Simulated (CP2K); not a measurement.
**C2H4O (SMILES C1CO1): PDG**

Aim: a single-point energy of C2H4O. 

The results are computed with CP2K 2026.2.

1 further run of the same task is left out (it didn't finish).

**Measured values to compare with.**

From NIST CCCBDB, for the gas: dipole moment 1.89 D.

The results are compared with them further down.

**1. Starting point**

The species is C2H4O (7 atoms), meant as a singlet with charge 0. SMILES: `C1CO1`. Geometry: relaxed at PBE0-D4/def2-TZVP.

Bond lengths: C1–C2 1.458 Å, C1–O3 1.416 Å, C2–O3 1.416 Å, C1–H4 1.087 Å, C1–H5 1.087 Å, C2–H6 1.087 Å, C2–H7 1.087 Å. Some angles: C1–C2–O3 59.0°, C2–C1–O3 59.0°, C1–O3–C2 62.0°, C1–C2–H6 119.5°, C1–C2–H7 119.5°, O3–C2–H6 115.3°, O3–C2–H7 115.3°, C2–C1–H4 119.5°, C2–C1–H5 119.5°, O3–C1–H4 115.3°.

**2. The energy at PDG**

mol.inp reads:

```
&global
 project_name mol
 run_type ENERGY
 print_level MEDIUM
&end

&force_eval
 method QUICKSTEP
 &dft
  &qs
   method PDG
   eps_default 1.0E-10
   &se
    &coulomb
     cutoff [angstrom] 50
     rc_range [angstrom] 0
    &end
    &exchange
     cutoff [angstrom] 50
     rc_range [angstrom] 0
    &end
   &end
  &end
  &poisson
   periodic NONE
   poisson_solver ANALYTIC
  &end
  &scf
   scf_guess ATOMIC
   eps_scf 1.0E-06
   max_scf 40
   &ot
    minimizer CG
    preconditioner FULL_SINGLE_INVERSE
   &end
   &outer_scf
    eps_scf 1.0E-06
    max_scf 5
   &end
  &end
  &print
   &moments
    periodic F
    reference COM
    max_moment 1
   &end
   &mo_cubes
    nlumo 3
    nhomo -1
    write_cube F
   &end
   &hirshfeld OFF
   &end
  &end
 &end
 &subsys
  &cell
   abc 12.9 11.8 12.7
   periodic NONE
  &end
  &coord
   C     -0.604500    -0.272900    -0.303700
   C      0.650000     0.164200     0.297000
   O     -0.339900     1.100600    -0.086300
   H     -0.619200    -0.584700    -1.344900
   H     -1.378400    -0.703100     0.326900
   H      0.797000     0.054800     1.368500
   H      1.556200     0.173200    -0.303300
  &end
  &topology
   &center_coordinates
   &end
  &end
 &end
&end
```

The run is started by

```console
$ OMP_NUM_THREADS=1 cp2k.psmp mol.inp > mol.out
```

What it wrote:

```text
CP2K| version string:                                       CP2K version 2026.2
[...]
 GLOBAL| Method name                                                        CP2K
[...]
 GLOBAL| Run type                                                         ENERGY
[...]
                             - Atoms:                                          7
[...]
                             - Spherical basis functions:                     16
[...]
 Number of electrons:                                                         18
[...]
     1 OT CG       0.80E-01    0.0     0.42265144       -17.8062877505 -1.78E+01
[...]
    10 OT CG       0.37E+00    0.0     0.00000082       -21.9902741236 -1.45E-10
  *** SCF run converged in    10 steps ***
  Core-core repulsion energy [eV]:                            961.85560604041962
  Core Hamiltonian energy [eV]:                              -937.79358668503028
  Two-electron integral energy [eV]:                        -1244.89561928587477
  Electronic energy [eV]:                                   -1560.24139632796755
  Total energy [eV]:                                         -598.38579028754793
  Atomic reference energy [eV]:                               597.96864437273177
  Heat of formation [kcal/mol]:                                -9.61961408366165
[...]
 SE_DIPOLE| Moment [Debye]         -0.53435573       1.70170494      -0.12227764
 SE_DIPOLE| Derivative [a.u.]       0.00000000       0.00000000       0.00000000
 *** WARNING in qs_scf_post_se.F:140 :: Printing of MO cube files not ***
 *** implemented for Semi-Empirical method.                           ***
 ENERGY| Total FORCE_EVAL ( QS ) energy [hartree]            -21.990274123576896
[...]
```

Wall time 1.2 s (1 thread of Arm Neoverse N1, shared host); peak memory 0.14 GiB.

**3. Results**

Level: PDG.

| quantity | value |
| --- | --- |
| total energy | -21.99027 Eh |
| dipole moment (of the density that the program reports) | 1.79 D |
| heat of formation | -9.6 kcal/mol |

**Reading.** The measured dipole moment is 1.89 D (NIST CCCBDB); the computed value is 0.10 D (5 %) too low.
